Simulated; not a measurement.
# Computed properties of TiSe2

TiSe2:
```
TiSe2
1.0
    3.43921     0.00000     0.00000
   -1.71960     2.97844     0.00000
    0.00000     0.00000     5.80154
Se Ti
2 1
Direct
  0.33333   0.66667   0.26499
  0.66667   0.33333   0.73501
  0.00000   0.00000   0.00000
```

Space group P-3m1 (No. 164), CdI2 type; conventional cell a = b = 3.4392 Å, c = 5.8015 Å, α = β = 90.00°, γ = 120.00°.

Method: plane-wave PAW LDA. Structure relaxed to zero pressure with the same functional. Other levels are named where they apply.

Cell and energy:

Volume per atom: 19.81 Å³
Density: 5.75 g/cm³
Formation energy from the elements (no fitted shifts): -1.15 eV/atom

Electronic structure:

- Electronic character: metallic (no gap)
- Density of states at the Fermi level: 0.32 states/eV per atom (mean over ±0.08 eV)

Mechanics:

- Bulk modulus (Birch–Murnaghan fit) = 42.4 GPa
- Pressure derivative B′ = 10.2
- Elastic constants (relaxed ions, GPa) = C11 = 126, C12 = 29.1, C13 = 21.2, C14 = -6.6, C33 = 63.3, C44 = 22.4
- Mechanical stability = stable (all eigenvalues of C positive)
- Hill bulk and shear moduli = 48.2 and 32.2 GPa
- Young's modulus = 79.0 GPa
- Poisson's ratio = 0.23
- Debye temperature from the elastic constants = 288 K

Phonons:

- Highest zone-centre frequency: 316 cm^-1
- Zone-centre stability: no imaginary mode at Γ

Measured values beside these (the calculation is for a static lattice, so differences also hold thermal and zero-point effects unless the basis says static lattice):

```tsv
quantity	measured	LDA	basis and source
a (Å)	3.536	3.439	temperature not stated; as given in Torbjörn Björkman, The Journal of Chemical Physics (2014), arXiv:1406.2436
c (Å)	5.996	5.802	temperature not stated; as given in Torbjörn Björkman, The Journal of Chemical Physics (2014), arXiv:1406.2436
C33 (GPa)	39.0	63.3	temperature not stated; sources disagree; as given in T Björkman, A Gulans, A V Krasheninnikov et al., Journal of Physics Condensed Matter (2012), arXiv:1206.3542
```

The LDA relaxation kept the symmetry of its start. No spin polarisation was allowed. A crystal of weakly bound layers computed without a dispersion correction: the cell and the soft elastic constants depend strongly on that. As this level gives no gap, shear constants depend on the k-mesh and smearing (Fermi–Dirac, 0.1 eV here). As this level gives no gap, phonon frequencies hold no LO–TO term and depend on the k-mesh and smearing (Fermi–Dirac, 0.1 eV here). The references are the lowest solids computed at this level, not always the standard phases. Spin–orbit coupling is left out wherever it is not named.

Potentials: the later of the program's two PAW sets.
